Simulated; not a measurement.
InN:
```xyz
4
Lattice="3.5806 0.0000 0.0000 -1.7903 3.1009 0.0000 0.0000 0.0000 5.7878" Properties=species:S:1:pos:R:3 pbc="T T T"
In     1.7903     1.0336     0.0114
In     0.0000     2.0672     2.9053
N      1.7903     1.0336     3.6072
N      0.0000     2.0672     0.7133
```

Relaxed with PBE. Special points in fractions of this cell's reciprocal vectors: Γ (0.000, 0.000, 0.000); M (0.500, 0.000, 0.000); K (0.333, 0.333, 0.000); A (0.000, 0.000, 0.500); L (0.500, 0.000, 0.500); H (0.333, 0.333, 0.500).

**Question.** List the band energies nearest the Fermi level at these points for PBE in a plane-wave PAW code.

**Answer.** In eV from the Fermi level; about four levels below and three above (degenerate sets whole), none deeper than 8.9 eV; points with the same levels are listed once.

```
k                    below                above
-  -----------------------  -------------------
Γ  -0.38 -0.04 -0.02 -0.02  2.63 6.73 8.91 8.91
M  -3.27 -2.22 -1.63 -0.85       3.66 4.38 5.20
K  -4.07 -2.26 -2.26 -2.04       4.90 5.52 5.52
A  -0.44 -0.44 -0.44 -0.44  2.22 2.22 6.90 6.90
L  -1.57 -1.57 -1.50 -1.50  3.32 3.32 6.32 6.32
H  -3.17 -3.17 -1.20 -1.20  5.01 5.01 6.03 6.03
```

Space group P6_3mc (wurtzite). Symmetry was held in the PBE relaxation. The measured gap is 0.77 eV (E0, Γ; static lattice; as given in arXiv:2302.06325), which this level misses. The Fermi level of a semimetal is unsure by some 0.05 eV on such meshes. Scalar-relativistic: spin–orbit coupling is off unless named, which matters more the heavier the elements.

Potentials: the later of the program's two PAW sets.
